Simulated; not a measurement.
# AlBH2 (triplet): one geometry, many settings at scale of all distances = 1.507

Aim: run AlBH2 (triplet) at one geometry under a spread of methods and options, and see what each costs and gives.

The runs use an electronic-structure code, Gaussian basis; the settings change from run to run.

11 further runs of the same task are left out: 9 that didn't finish, 2 set aside as unsound or not needed.

## (1) What is computed

The geometry derives from a PBE0/def2-TZVP stationary point (not a proven minimum). All distances are scaled together.

4 atoms, charge 0, spin multiplicity 3.

Atoms are counted from 1 here; the program's logs count them from 0.

No contacts short enough for the rule that draws bonds.

## (2) CASCI(4,7)/6-31G

Input file in.yaml:

```yaml
crystal:
  periodic: [false, false, false]
  atoms:
    - {symbol: B, position_ang: [0.000000, 0.000000, 2.337537]}
    - {symbol: Al, position_ang: [0.000000, 0.000000, -0.796011]}
    - {symbol: H, position_ang: [0.000000, -2.126870, -1.881815]}
    - {symbol: H, position_ang: [0.000000, 2.126870, -1.881815]}
basis:
  gaussian: {orbitals: 6-31G}
magnetization: {spin_polarized: false, initial_magnetization: 2}
correlation: {active_space: {window: {electrons: 4, orbitals: 7}, fixed_orbitals: true, states: [{multiplicity: 3, weights: [0.5, 0.5, 1, 0.5]}], root: 3}}
```

Started as:

```console
dft run in.yaml --threads 1 --pin off --events-out ev --progress --plain --max-ram 2393MiB
```

The log of the run:

```text
Functional definition: HF
  name "HF"
  cite "Fock, Z. Phys. 61, 126 (1930) doi:10.1007/BF01340294"
  parent pbe
  exchange = exact_x
  correlation = 0
555 factors; integrals over basis functions are off by at most 1.0e-7 eV
mean field evaluation 1: about -7272.7219 eV, gradient 1.0e1 eV
mean field evaluation 2: about -7272.7231 eV, gradient 1.0e1 eV
mean field evaluation 4: about -7275.3988 eV, gradient 3.7e0 eV
mean field evaluation 8: about -7276.0681 eV, gradient 1.9e-1 eV
mean field evaluation 16: about -7271.4375 eV, gradient 1.0e1 eV
mean field evaluation 32: about -7275.7533 eV, gradient 3.0e-4 eV
mean field evaluation 64: about -7275.7637 eV, gradient 1.7e-1 eV
mean field evaluation 96: about -7276.2183 eV, gradient 4.4e-1 eV
mean field evaluation 128: about -7275.9784 eV, gradient 6.1e-1 eV
mean field evaluation 160: about -7276.0801 eV, gradient 5.7e-1 eV
mean field evaluation 192: about -7275.7533 eV, gradient 2.9e-6 eV
mean field -7276.23214976 eV, -267.3965994965 hartree, gradient 9.0e-9 eV, S^2 2.000000; 18 other end points of the search recorded, 0 dependent functions left out
reference -7276.23214976 eV, -267.3965994965 hartree; 11, 9 occupied and 15, 17 virtual orbitals, 555 factors
state -7276.45881258 eV, -267.4049292012 hartree
state -7276.10128127 eV, -267.3917901680 hartree
state -7274.99581267 eV, -267.3511649462 hartree
state -7274.88845168 eV, -267.3472195027 hartree
Total energy: -7274.88845168 eV, -267.3472195027 hartree
```

It took 0.84 s on 1 thread of Intel Xeon Platinum 8488C, shared host.

From the report: 221 determinants; active occupations (of the averaged states) 1.79, 0.95, 0.43, 0.38, 0.29, 0.12, 0.05.

## (3) NEVPT2(4,4)/cc-pVDZ

Input file in.yaml:

```yaml
crystal:
  periodic: [false, false, false]
  atoms:
    - {symbol: B, position_ang: [0.000000, 0.000000, 2.337537]}
    - {symbol: Al, position_ang: [0.000000, 0.000000, -0.796011]}
    - {symbol: H, position_ang: [0.000000, -2.126870, -1.881815]}
    - {symbol: H, position_ang: [0.000000, 2.126870, -1.881815]}
basis:
  gaussian: {orbitals: cc-pVDZ}
magnetization: {spin_polarized: false, initial_magnetization: 2}
correlation: {method: sc_nevpt2, electrons: outside_noble_gas, active_space: {window: {electrons: 4, orbitals: 4}, states: [{multiplicity: 3, weights: [1, 0.5]}], root: 0}}
```

The command is unchanged.

The log of the run, cut to the lines that bear on the results:

```text
Functional definition: HF
  name "HF"
  cite "Fock, Z. Phys. 61, 126 (1930) doi:10.1007/BF01340294"
  parent pbe
[...]
762 factors; integrals over basis functions are off by at most 2.0e-7 eV
[...]
mean field -7277.07495475 eV, -267.4275720087 hartree, gradient 3.2e-6 eV, S^2 2.000000; 18 other end points of the search recorded, 0 dependent functions left out
reference -7277.01272590 eV, -267.4252851405 hartree; 11, 9 occupied and 31, 33 virtual orbitals, 762 factors
state -7277.53172035 eV, -267.4443578347 hartree
state -7277.48580812 eV, -267.4426705915 hartree
state -7277.53172035 eV, -267.4443578347 hartree; corrected -7280.03712747 eV, -267.5364298479 hartree
state -7277.48580812 eV, -267.4426705915 hartree; corrected -7280.01328739 eV, -267.5355537415 hartree
state -7277.88764099 eV, -267.4574376768 hartree
state -7275.82204635 eV, -267.3815284740 hartree
state -7277.88764099 eV, -267.4574376768 hartree; corrected -7280.43351637 eV, -267.5509968715 hartree
state -7275.82204635 eV, -267.3815284740 hartree; corrected -7278.51426306 eV, -267.4804656132 hartree
state -7277.53172035 eV, -267.4443578347 hartree; corrected -7280.03712747 eV, -267.5364298479 hartree
state -7277.48580812 eV, -267.4426705915 hartree; corrected -7280.01328739 eV, -267.5355537415 hartree
state -7277.76534427 eV, -267.4529433552 hartree
state -7275.80685956 eV, -267.3809703699 hartree
state -7277.76534427 eV, -267.4529433552 hartree; corrected -7280.38803703 eV, -267.5493255364 hartree
state -7275.80685956 eV, -267.3809703699 hartree; corrected -7278.70483418 eV, -267.4874689728 hartree
state -7277.53172035 eV, -267.4443578347 hartree; corrected -7280.03712747 eV, -267.5364298479 hartree
state -7277.48580812 eV, -267.4426705915 hartree; corrected -7280.01328739 eV, -267.5355537415 hartree
the orbitals are reached from a further start. From the first start the search ends at -7277.19910304 eV, -267.4321343741 hartree
Total energy: -7280.03712747 eV, -267.5364298479 hartree
```

Run time: 9 s. Hardware: 1 thread of Intel Xeon Platinum 8488C, shared host.

From the report: 18 determinants; active occupations (of the averaged states) 1.94, 1.00, 0.69, 0.38.

## (4) CCSDT(Q)/cc-pVDZ

Input file in.yaml:

```yaml
crystal:
  periodic: [false, false, false]
  atoms:
    - {symbol: B, position_ang: [0.000000, 0.000000, 2.337537]}
    - {symbol: Al, position_ang: [0.000000, 0.000000, -0.796011]}
    - {symbol: H, position_ang: [0.000000, -2.126870, -1.881815]}
    - {symbol: H, position_ang: [0.000000, 2.126870, -1.881815]}
basis:
  gaussian: {orbitals: cc-pVDZ, fitting: {mean_field: def2-universal-jkfit}}
magnetization: {spin_polarized: false, initial_magnetization: 2}
hamiltonian: {xc: {name: r2SCAN}}
correlation: {method: ccsdt_q, electrons: outside_noble_gas}
accuracy: high
```

Same command.

The log of the run, cut to the lines that bear on the results:

```text
Functional definition: r2SCAN
  name "r2SCAN"
  cite "Furness, Kaplan, Ning, Perdew & Sun, J. Phys. Chem. Lett. 11, 8208 (2020) doi:10.1021/acs.jpclett.0c02405"
  cite "Furness, Kaplan, Ning, Perdew & Sun, J. Phys. Chem. Lett. 11, 9248 (2020) doi:10.1021/acs.jpclett.0c03077"
  parent r2scan
[...]
239 factors; integrals over basis functions are off by at most 5.5e-1 eV
[...]
mean field -7294.67797411 eV, -268.0744710381 hartree, gradient 8.2e-8 eV, S^2 2.000000; 15 other end points of the search recorded, 0 dependent functions left out
[...]
6 core orbitals not correlated: weight in the atoms' cores, before any rotation towards them, 1.000 or more for the frozen orbitals, at most 0.000 for the correlated occupied ones
reference -7276.34344199 eV, -267.4006894104 hartree; 5, 3 occupied and 31, 33 virtual orbitals, 239 factors
second order -3.49939136 eV of doubles, -0.48556104 eV of singles
cycle   1  -4.66888704 eV  change   -6.7e-1 eV  update   1.2e-1
[...]
cycle  42  -5.50459298 eV  change   8.2e-12 eV  update  9.2e-10
perturbative correction -0.01388381 eV, -0.0005102205 hartree
Total energy: -7281.86191878 eV, -267.6034896919 hartree
```

Wall time 32 s (1 thread of Intel Xeon Platinum 8488C, shared host); peak memory 0.28 GiB.

From the report: correlation -5.5185 eV; T1 0.056; largest double amplitude 0.16. The orbitals are Kohn-Sham ones, so correlation energy and T1 don't compare with those on Hartree-Fock orbitals.

## (5) The runs in one table

```
                                          level         correlated  functions  energy (eV)    time
CASCI(4,7)/6-31G (excited root 3 of an average)                            26   -7274.8885  0.84 s
NEVPT2(4,4)/cc-pVDZ (lowest root of an average)  outside noble gas         42   -7280.0371     9 s
          CCSDT(Q)/cc-pVDZ (on r2SCAN orbitals)  outside noble gas         42   -7281.8619    32 s
```

## (6) What came out

```
quantity                                                    value
    runs                                                        3
quickest  CASCI(4,7)/6-31G (excited root 3 of an average), 0.84 s
 slowest              CCSDT(Q)/cc-pVDZ (on r2SCAN orbitals), 32 s
```

In words: Total energies in different bases, with other cores or another treatment of relativity can't be set against each other. CCSDT(Q)/cc-pVDZ (on r2SCAN orbitals) took 38 times as long as CASCI(4,7)/6-31G (excited root 3 of an average); the jobs differ in more than the method.
